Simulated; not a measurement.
# AlNH (doublet): one geometry, many settings at scale of all distances = 1.137

Aim: run AlNH (doublet) at one geometry under a spread of methods and options, and see what each costs and gives.

The runs use an electronic-structure code, Gaussian basis; the settings change from run to run.

16 further runs of the same task are left out: 5 for a known fault of the program, 10 that didn't finish, 1 set aside as unsound or not needed.

## 1. The geometry

The geometry derives from a PBE0/def2-TZVP stationary point (not a proven minimum). All distances are scaled together.

3 atoms, charge 0, spin multiplicity 2.

Atoms are counted from 1 here; the program's logs count them from 0.

Bond lengths: Al1–N2 1.975 Å, N2–H3 1.156 Å. Angles: Al1–N2–H3 130.8°.

## 2. BCCD(T) on ROHF/cc-pVDZ

in.yaml

```yaml
crystal:
  periodic: [false, false, false]
  atoms:
    - {symbol: Al, position_ang: [0.000000, 0.037153, 0.723729]}
    - {symbol: N, position_ang: [0.000000, -0.121273, -1.245361]}
    - {symbol: H, position_ang: [0.000000, 0.690712, -2.067509]}
basis:
  gaussian: {orbitals: cc-pVDZ, fitting: {mean_field: def2-universal-jkfit}}
magnetization: {spin_polarized: false, initial_magnetization: 1}
correlation: {method: bccd_t, electrons: outside_noble_gas}
output: {forces: true}
```

Started as:

```
> dft run in.yaml --threads 1 --pin off --events-out ev --progress --plain --max-ram 2393MiB
```

Output (excerpt; [...] marks lines left out):

```text
Functional definition: HF
  name "HF"
  cite "Fock, Z. Phys. 61, 126 (1930) doi:10.1007/BF01340294"
  parent pbe
[...]
223 factors; integrals over basis functions are off by at most 3.1e-1 eV
[...]
mean field -8078.62982637 eV, -296.8841702270 hartree, gradient 1.9e-6 eV, S^2 0.750000; 10 other end points of the search recorded, 0 dependent functions left out
[...]
determinant -8078.62982637 eV, -296.8841702270 hartree, with singles and doubles -8084.52589796 eV, -297.1008468617 hartree
determinant -8078.32626576 eV, -296.8730145805 hartree, with singles and doubles -8084.36785834 eV, -297.0950390128 hartree
determinant -8073.75281745 eV, -296.7049434552 hartree, with singles and doubles -8080.54690101 eV, -296.9546214205 hartree
determinant -8078.62982637 eV, -296.8841702270 hartree, with singles and doubles -8084.52725755 eV, -297.1008968255 hartree
determinant -8078.32626576 eV, -296.8730145805 hartree, with singles and doubles -8084.38387670 eV, -297.0956276766 hartree
6 core orbitals not correlated: weight in the atoms' cores, before any rotation towards them, 1.000 or more for the frozen orbitals, at most 0.000 for the correlated occupied ones
reference -8078.62982637 eV, -296.8841702270 hartree; 5, 4 occupied and 26, 27 virtual orbitals, 223 factors
second order -5.03360477 eV of doubles, -0.06700548 eV of singles
cycle   1  -5.88193077 eV  change    1.6e-2 eV  update   1.0e-2
[...]
cycle  17  -5.88218426 eV  change   -1.8e-9 eV  update   9.5e-8
perturbative correction -0.18133782 eV, -0.0066640421 hartree
[...]
Total energy: -8084.69334845 eV, -297.1070005537 hartree
Atom 0 at     0.000000     0.037153     0.723729 Å, force     0.000000    -0.044818    -1.282202 eV/Å
Atom 1 at     0.000000    -0.121273    -1.245361 Å, force    -0.000000     2.362465    -1.205937 eV/Å
Atom 2 at     0.000000     0.690712    -2.067509 Å, force     0.000000    -2.317647     2.488139 eV/Å
Dipole moment:     0.000000     0.279588    -0.005629 e Å
```

It took 4 s on 1 thread of Arm Neoverse V1, shared host.

From the report: correlation -6.0635 eV; largest double amplitude 0.09.

## 3. MRCISD+Q(relaxed)(1,4)/6-31G

in.yaml

```yaml
crystal:
  periodic: [false, false, false]
  atoms:
    - {symbol: Al, position_ang: [0.000000, 0.037153, 0.723729]}
    - {symbol: N, position_ang: [0.000000, -0.121273, -1.245361]}
    - {symbol: H, position_ang: [0.000000, 0.690712, -2.067509]}
basis:
  gaussian: {orbitals: 6-31G}
magnetization: {spin_polarized: false, initial_magnetization: 1}
hamiltonian: {pseudopotentials: {relativity: scalar}}
correlation: {method: fic_mrcisd_q_relaxed, electrons: valence, active_space: {window: {electrons: 1, orbitals: 4}}}
```

Same command.

Output (excerpt; [...] marks lines left out):

```text
Functional definition: HF
  name "HF"
  cite "Fock, Z. Phys. 61, 126 (1930) doi:10.1007/BF01340294"
  parent pbe
[...]
302 factors; integrals over basis functions are off by at most 2.4e-4 eV
[...]
mean field -8088.96908659 eV, -297.2641310320 hartree, gradient 1.9e-6 eV, S^2 0.750000; 11 other end points of the search recorded, 0 dependent functions left out
reference -8088.96908659 eV, -297.2641310320 hartree; 11, 10 occupied and 13, 14 virtual orbitals, 302 factors
state -8088.96908659 eV, -297.2641310320 hartree
contracted CI cycle   1: correlation 0.00000000 eV, 0.0000000000 hartree, residual 1.45e1 eV
contracted CI cycle   2: correlation -3.33122719 eV, -0.1224203412 hartree, residual 2.82e0 eV
contracted CI cycle   3: correlation -3.54038105 eV, -0.1301066038 hartree, residual 1.17e0 eV
contracted CI cycle   4: correlation -3.57433236 eV, -0.1313542913 hartree, residual 3.89e-1 eV
contracted CI cycle   5: correlation -3.57852387 eV, -0.1315083268 hartree, residual 1.32e-1 eV
contracted CI cycle   6: correlation -3.57906768 eV, -0.1315283111 hartree, residual 5.29e-2 eV
contracted CI cycle   7: correlation -3.57915101 eV, -0.1315313735 hartree, residual 1.93e-2 eV
contracted CI cycle   8: correlation -3.57916318 eV, -0.1315318207 hartree, residual 6.77e-3 eV
contracted CI cycle   9: correlation -3.57916448 eV, -0.1315318686 hartree, residual 2.14e-3 eV
contracted CI cycle  10: correlation -3.57916461 eV, -0.1315318733 hartree, residual 7.94e-4 eV
state -8088.96908659 eV, -297.2641310320 hartree; corrected -8092.88588926 eV, -297.4080708753 hartree
WARN: 3 active orbitals are nearly empty or full. The corrections depend on them more than the energy does, and are more stable in an active space without them
Total energy: -8092.88588926 eV, -297.4080708753 hartree
Relativity: scalar
```

Run time: 1.4 s. Hardware: 1 thread of Arm Neoverse V1, shared host.

From the report: 2 determinants; active occupations 1.00, 0.00, 0.00, 0.00. The report marks this result as in doubt.

## 4. CCSDT(Q)/B on ROHF/6-31G

in.yaml

```yaml
crystal:
  periodic: [false, false, false]
  atoms:
    - {symbol: Al, position_ang: [0.000000, 0.037153, 0.723729]}
    - {symbol: N, position_ang: [0.000000, -0.121273, -1.245361]}
    - {symbol: H, position_ang: [0.000000, 0.690712, -2.067509]}
basis:
  gaussian: {orbitals: 6-31G, fitting: {mean_field: def2-universal-jkfit}}
magnetization: {spin_polarized: false, initial_magnetization: 1}
hamiltonian: {pseudopotentials: {relativity: none}}
correlation: {method: ccsdt_q_b, electrons: outside_noble_gas}
```

Launched as before.

Output (excerpt; [...] marks lines left out):

```text
Functional definition: HF
  name "HF"
  cite "Fock, Z. Phys. 61, 126 (1930) doi:10.1007/BF01340294"
  parent pbe
[...]
223 factors; integrals over basis functions are off by at most 5.2e-2 eV
[...]
mean field -8077.42884716 eV, -296.8400350554 hartree, gradient 1.5e-6 eV, S^2 0.750000; 11 other end points of the search recorded, 0 dependent functions left out
[...]
determinant -8077.42884716 eV, -296.8400350554 hartree, with singles and doubles -8081.27848766 eV, -296.9815067341 hartree
determinant -8077.18778363 eV, -296.8311761337 hartree, with singles and doubles -8081.21018372 eV, -296.9789966109 hartree
determinant -8072.63487208 eV, -296.6638597206 hartree, with singles and doubles -8077.36402395 eV, -296.8376528461 hartree
determinant -8077.42884716 eV, -296.8400350554 hartree, with singles and doubles -8081.28054870 eV, -296.9815824759 hartree
determinant -8077.18778363 eV, -296.8311761337 hartree, with singles and doubles -8081.23624542 eV, -296.9799543605 hartree
6 core orbitals not correlated: weight in the atoms' cores, before any rotation towards them, 1.000 or more for the frozen orbitals, at most 0.000 for the correlated occupied ones
reference -8077.42884716 eV, -296.8400350554 hartree; 5, 4 occupied and 13, 14 virtual orbitals, 223 factors
second order -3.17762614 eV of doubles, -0.02153644 eV of singles
cycle   1  -3.53033556 eV  change   -3.3e-1 eV  update   9.3e-2
[...]
cycle  26  -3.95323983 eV  change   -8.2e-7 eV  update   7.5e-7
perturbative correction -0.01279829 eV, -0.0004703285 hartree
Total energy: -8081.39488528 eV, -296.9857842679 hartree
```

It took 3.5 s on 1 thread of Arm Neoverse V1, shared host.

From the report: correlation -3.9660 eV; T1 0.030; largest double amplitude 0.09.

## 5. CCSDT(Q)/B on UHF/6-31G

in.yaml

```yaml
crystal:
  periodic: [false, false, false]
  atoms:
    - {symbol: Al, position_ang: [0.000000, 0.037153, 0.723729]}
    - {symbol: N, position_ang: [0.000000, -0.121273, -1.245361]}
    - {symbol: H, position_ang: [0.000000, 0.690712, -2.067509]}
basis:
  gaussian: {orbitals: 6-31G, fitting: {mean_field: def2-universal-jkfit}}
magnetization: {spin_polarized: true, initial_magnetization: 1}
correlation: {method: ccsdt_q_b, electrons: all}
accuracy: high
```

Launched as before.

Output (excerpt; [...] marks lines left out):

```text
Functional definition: HF
  name "HF"
  cite "Fock, Z. Phys. 61, 126 (1930) doi:10.1007/BF01340294"
  parent pbe
[...]
223 factors; integrals over basis functions are off by at most 5.2e-2 eV
[...]
mean field -8077.48650611 eV, -296.8421539825 hartree, gradient 2.2e-8 eV, S^2 0.771420; 22 other end points of the search recorded, 0 dependent functions left out
determinant -8077.48650611 eV, -296.8421539825 hartree, with singles and doubles -8081.39390573 eV, -296.9857482702 hartree
determinant -8077.29959263 eV, -296.8352850388 hartree, with singles and doubles -8081.33169002 eV, -296.9834618848 hartree
determinant -8075.94006197 eV, -296.7853232087 hartree, with singles and doubles -8080.47311657 eV, -296.9519098924 hartree
determinant -8075.14664287 eV, -296.7561655945 hartree, with singles and doubles -8078.49998543 eV, -296.8793986607 hartree
[...]
determinant -8074.29137729 eV, -296.7247351642 hartree, with singles and doubles -8078.25930190 eV, -296.8705537039 hartree
determinant -8074.11037194 eV, -296.7180833402 hartree, with singles and doubles -8078.00347498 eV, -296.8611522380 hartree
determinant -8074.05886225 eV, -296.7161903939 hartree, with singles and doubles -8079.35949017 eV, -296.9109848772 hartree
determinant -8077.48650611 eV, -296.8421539825 hartree, with singles and doubles -8081.39660758 eV, -296.9858475610 hartree
determinant -8077.29959263 eV, -296.8352850388 hartree, with singles and doubles -8081.35388270 eV, -296.9842774508 hartree
reference -8077.48650611 eV, -296.8421539825 hartree; 11, 10 occupied and 13, 14 virtual orbitals, 223 factors
second order -3.28210987 eV of doubles, -0.00000000 eV of singles
cycle   1  -3.59424805 eV  change   -3.1e-1 eV  update   9.2e-2
[...]
cycle  40  -4.01516464 eV  change   4.1e-10 eV  update   1.5e-9
perturbative correction -0.01302242 eV, -0.0004785650 hartree
Total energy: -8081.51469317 eV, -296.9901871264 hartree
```

It took 30 s on 1 thread of Arm Neoverse V1, shared host; peak memory 0.66 GiB.

From the report: ⟨S²⟩ of the determinant 0.771 (pure doublet: 0.75); correlation -4.0282 eV; T1 0.018; largest double amplitude 0.09.

## 6. MP2 on ROHF/6-31++G**

in.yaml

```yaml
crystal:
  periodic: [false, false, false]
  atoms:
    - {symbol: Al, position_ang: [0.000000, 0.037153, 0.723729]}
    - {symbol: N, position_ang: [0.000000, -0.121273, -1.245361]}
    - {symbol: H, position_ang: [0.000000, 0.690712, -2.067509]}
basis:
  gaussian: {orbitals: "6-31++G**", point_charges: [{charge: -0.50, position_ang: [3.686, 0.430, 0.299]}]}
magnetization: {spin_polarized: false, initial_magnetization: 1}
hamiltonian: {pseudopotentials: {relativity: none}}
correlation: {method: mp2, electrons: all}
scf: {lower_state_search: off}
```

Launched as before.

Output (excerpt; [...] marks lines left out):

```text
Functional definition: HF
  name "HF"
  cite "Fock, Z. Phys. 61, 126 (1930) doi:10.1007/BF01340294"
  parent pbe
[...]
413 factors; integrals over basis functions are off by at most 8.4e-4 eV
[...]
mean field -8078.47755935 eV, -296.8785745175 hartree, gradient 6.6e-6 eV, S^2 0.750000; 0 other end points of the search recorded, 0 dependent functions left out
reference -8078.47755935 eV, -296.8785745175 hartree; 11, 10 occupied and 37, 38 virtual orbitals, 413 factors
second order -5.51489016 eV of doubles, -0.06814266 eV of singles
Total energy: -8084.06059217 eV, -297.0837471892 hartree
Checks for a lower state left out: stability, starts, cluster_reference, orbital_swaps, neighbouring_geometries, increment
```

Run time: 0.3 s. Hardware: 1 thread of Arm Neoverse V1, shared host.

## 7. CASSCF(3,7)/6-31G

in.yaml

```yaml
crystal:
  periodic: [false, false, false]
  atoms:
    - {symbol: Al, position_ang: [0.000000, 0.037153, 0.723729]}
    - {symbol: N, position_ang: [0.000000, -0.121273, -1.245361]}
    - {symbol: H, position_ang: [0.000000, 0.690712, -2.067509]}
basis:
  gaussian: {orbitals: 6-31G}
magnetization: {spin_polarized: false, initial_magnetization: 1}
correlation: {active_space: {window: {electrons: 3, orbitals: 7}, states: [{multiplicity: 2, weights: [1, 1, 1, 1]}], root: 3}}
```

Launched as before.

Output (excerpt; [...] marks lines left out):

```text
Functional definition: HF
  name "HF"
  cite "Fock, Z. Phys. 61, 126 (1930) doi:10.1007/BF01340294"
  parent pbe
[...]
511 factors; integrals over basis functions are off by at most 1.5e-7 eV
[...]
mean field -8077.42923981 eV, -296.8400494847 hartree, gradient 2.5e-6 eV, S^2 0.750000; 11 other end points of the search recorded, 0 dependent functions left out
reference -8077.42923981 eV, -296.8400494847 hartree; 11, 10 occupied and 13, 14 virtual orbitals, 511 factors
state -8078.00219440 eV, -296.8611051776 hartree
state -8077.75614270 eV, -296.8520629444 hartree
state -8074.41227827 eV, -296.7291781934 hartree
state -8073.90949977 eV, -296.7107014243 hartree
[...]
Total energy: -8073.90949977 eV, -296.7107014243 hartree
```

Run time: 4.4 s. Hardware: 1 thread of Arm Neoverse V1, shared host.

From the report: 147 determinants; active occupations (of the averaged states) 1.23, 1.21, 0.28, 0.25, 0.02, 0.01, 0.00.

## 8. CCSDT/6-31++G**

in.yaml

```yaml
crystal:
  periodic: [false, false, false]
  atoms:
    - {symbol: Al, position_ang: [0.000000, 0.037153, 0.723729]}
    - {symbol: N, position_ang: [0.000000, -0.121273, -1.245361]}
    - {symbol: H, position_ang: [0.000000, 0.690712, -2.067509]}
basis:
  gaussian: {orbitals: "6-31++G**", point_charges: [{charge: 1.00, position_ang: [2.634, 0.434, 0.208]}]}
magnetization: {spin_polarized: true, initial_magnetization: 1}
hamiltonian: {xc: {name: PBE0}}
correlation: {method: ccsdt, electrons: outside_noble_gas}
scf: {omitted_lower_state_checks: [cluster_reference]}
```

Same command.

Output (excerpt; [...] marks lines left out):

```text
Functional definition: PBE0
  name "PBE0"
  cite "Adamo & Barone, J. Chem. Phys. 110, 6158 (1999) doi:10.1063/1.478522"
  cite "Perdew, Burke & Ernzerhof, Phys. Rev. Lett. 77, 3865 (1996) doi:10.1103/PhysRevLett.77.3865"
  parent pbe
[...]
759 factors; integrals over basis functions are off by at most 1.8e-7 eV
[...]
mean field -8096.20914993 eV, -297.5301984521 hartree, gradient 6.8e-6 eV, S^2 0.796608; 4 other end points of the search recorded, 0 dependent functions left out
6 core orbitals not correlated: weight in the atoms' cores, before any rotation towards them, 1.000 or more for the frozen orbitals, at most 0.000 for the correlated occupied ones
reference -8078.50692780 eV, -296.8796537878 hartree; 5, 4 occupied and 37, 38 virtual orbitals, 759 factors
second order -5.83372993 eV of doubles, -0.20959780 eV of singles
cycle   1  -5.89240193 eV  change    1.5e-1 eV  update   1.3e-1
[...]
cycle  35  -6.62419778 eV  change   -7.5e-9 eV  update   1.1e-6
Total energy: -8085.13112558 eV, -297.1230885663 hartree
Checks for a lower state left out: cluster_reference
```

Run time: 51 s. Hardware: 1 thread of Arm Neoverse V1, shared host; peak memory 0.29 GiB.

From the report: ⟨S²⟩ of the determinant 0.797 (pure doublet: 0.75); correlation -6.6242 eV; T1 0.021; largest double amplitude 0.09. The orbitals are Kohn-Sham ones, so correlation energy and T1 don't compare with those on Hartree-Fock orbitals.

## 9. CCSDT(Q)/B on ROHF/def2-SVP

in.yaml

```yaml
crystal:
  periodic: [false, false, false]
  atoms:
    - {symbol: Al, position_ang: [0.000000, 0.037153, 0.723729]}
    - {symbol: N, position_ang: [0.000000, -0.121273, -1.245361]}
    - {symbol: H, position_ang: [0.000000, 0.690712, -2.067509]}
basis:
  gaussian: {orbitals: def2-SVP}
magnetization: {spin_polarized: false, initial_magnetization: 1}
correlation: {method: ccsdt_q_b, electrons: outside_noble_gas}
accuracy: high
```

Same command.

Output (excerpt; [...] marks lines left out):

```text
Functional definition: HF
  name "HF"
  cite "Fock, Z. Phys. 61, 126 (1930) doi:10.1007/BF01340294"
  parent pbe
[...]
695 factors; integrals over basis functions are off by at most 3.9e-9 eV
[...]
mean field -8075.09213404 eV, -296.7541624320 hartree, gradient 1.5e-8 eV, S^2 0.750000; 10 other end points of the search recorded, 0 dependent functions left out
[...]
determinant -8075.09213404 eV, -296.7541624320 hartree, with singles and doubles -8080.87450435 eV, -296.9666606215 hartree
determinant -8074.78949830 eV, -296.7430407735 hartree, with singles and doubles -8080.70427345 eV, -296.9604047511 hartree
determinant -8070.11456893 eV, -296.5712402880 hartree, with singles and doubles -8076.84214557 eV, -296.8184741693 hartree
determinant -8075.09213404 eV, -296.7541624320 hartree, with singles and doubles -8080.87588374 eV, -296.9667113130 hartree
determinant -8074.78949830 eV, -296.7430407735 hartree, with singles and doubles -8080.72061892 eV, -296.9610054363 hartree
6 core orbitals not correlated: weight in the atoms' cores, before any rotation towards them, 1.000 or more for the frozen orbitals, at most 0.000 for the correlated occupied ones
reference -8075.09213404 eV, -296.7541624320 hartree; 5, 4 occupied and 26, 27 virtual orbitals, 695 factors
second order -4.95391521 eV of doubles, -0.06608645 eV of singles
cycle   1  -5.47007089 eV  change   -4.5e-1 eV  update   9.0e-2
[...]
cycle  40  -5.96890380 eV  change  -6.0e-10 eV  update   1.1e-9
perturbative correction -0.01475710 eV, -0.0005423135 hartree
Total energy: -8081.07579494 eV, -296.9740579142 hartree
```

Run time: 18 s. Hardware: 1 thread of Arm Neoverse V1, shared host; peak memory 0.26 GiB.

From the report: correlation -5.9837 eV; T1 0.028; largest double amplitude 0.11.

## 10. CCSD on UHF/STO-3G

in.yaml

```yaml
crystal:
  periodic: [false, false, false]
  atoms:
    - {symbol: Al, position_ang: [0.000000, 0.037153, 0.723729]}
    - {symbol: N, position_ang: [0.000000, -0.121273, -1.245361]}
    - {symbol: H, position_ang: [0.000000, 0.690712, -2.067509]}
basis:
  gaussian: {orbitals: STO-3G}
magnetization: {spin_polarized: true, initial_magnetization: 1}
correlation: {method: ccsd, electrons: all}
output: {forces: true}
```

Same command.

Output (excerpt; [...] marks lines left out):

```text
Functional definition: HF
  name "HF"
  cite "Fock, Z. Phys. 61, 126 (1930) doi:10.1007/BF01340294"
  parent pbe
[...]
170 factors; integrals over basis functions are off by at most 4.1e-5 eV
[...]
mean field -7979.36175626 eV, -293.2361359369 hartree, gradient 2.3e-6 eV, S^2 0.764903; 11 other end points of the search recorded, 0 dependent functions left out
determinant -7979.36175626 eV, -293.2361359369 hartree, with singles and doubles -7981.68305136 eV, -293.3214419583 hartree
determinant -7978.79237392 eV, -293.2152115218 hartree, with singles and doubles -7981.15982731 eV, -293.3022138293 hartree
determinant -7976.22425645 eV, -293.1208349454 hartree, with singles and doubles -7978.75748451 eV, -293.2139293596 hartree
determinant -7976.21932751 eV, -293.1206538104 hartree, with singles and doubles -7980.23684816 eV, -293.2682949711 hartree
determinant -7975.56897836 eV, -293.0967539199 hartree, with singles and doubles -7977.47109487 eV, -293.1666554125 hartree
determinant -7979.36175626 eV, -293.2361359369 hartree, with singles and doubles -7981.68484919 eV, -293.3215080273 hartree
determinant -7978.79237392 eV, -293.2152115218 hartree, with singles and doubles -7981.16869500 eV, -293.3025397107 hartree
reference -7979.36175626 eV, -293.2361359369 hartree; 11, 10 occupied and 4, 5 virtual orbitals, 170 factors
second order -1.62015014 eV of doubles, -0.00000000 eV of singles
cycle   1  -2.32309487 eV  change   -1.9e-6 eV  update   1.6e-6
[...]
cycle   4  -2.32309712 eV  change    2.9e-7 eV  update   1.7e-7
[...]
Total energy: -7981.68485338 eV, -293.3215081815 hartree
Atom 0 at     0.000000     0.037153     0.723729 Å, force    -0.000000     0.318724    -2.214526 eV/Å
Atom 1 at     0.000000    -0.121273    -1.245361 Å, force    -0.000000     0.682649    -0.004367 eV/Å
Atom 2 at     0.000000     0.690712    -2.067509 Å, force     0.000000    -1.001372     2.218893 eV/Å
Dipole moment:    -0.000000     0.219682     0.487277 e Å
```

Wall time 1 s (1 thread of Arm Neoverse V1, shared host).

From the report: ⟨S²⟩ of the determinant 0.765 (pure doublet: 0.75); correlation -2.3231 eV; T1 0.012; largest double amplitude 0.07.

## 11. All runs side by side

 † marks a result that the program doubts.

```tsv
level	correlated	functions	energy (eV)	time
BCCD(T) on ROHF/cc-pVDZ	outside noble gas	37	-8084.6933	4 s
MRCISD+Q(relaxed)(1,4)/6-31G (relativity set) †	valence	24	-8092.8859	1.4 s
CCSDT(Q)/B on ROHF/6-31G	outside noble gas	24	-8081.3949	3.5 s
CCSDT(Q)/B on UHF/6-31G	all	24	-8081.5147	30 s
MP2 on ROHF/6-31++G** (beside a point charge)	all	48	-8084.0606	0.3 s
CASSCF(3,7)/6-31G (excited root 3 of an average)		24	-8073.9095	4.4 s
CCSDT/6-31++G** (beside a point charge, on PBE0 orbitals)	outside noble gas	48	-8085.1311	51 s
CCSDT(Q)/B on ROHF/def2-SVP	outside noble gas	37	-8081.0758	18 s
CCSD on UHF/STO-3G	all	15	-7981.6849	1 s
```

## 12. Summary of results

```
quantity                                                            value
    runs                                                                9
quickest             MP2 on ROHF/6-31++G** (beside a point charge), 0.3 s
 slowest  CCSDT/6-31++G** (beside a point charge, on PBE0 orbitals), 51 s
```

**Reading.** Total energies in different bases, with other cores or another treatment of relativity can't be set against each other. CCSDT/6-31++G** (beside a point charge, on PBE0 orbitals) took 168 times as long as MP2 on ROHF/6-31++G** (beside a point charge); the jobs differ in more than the method.
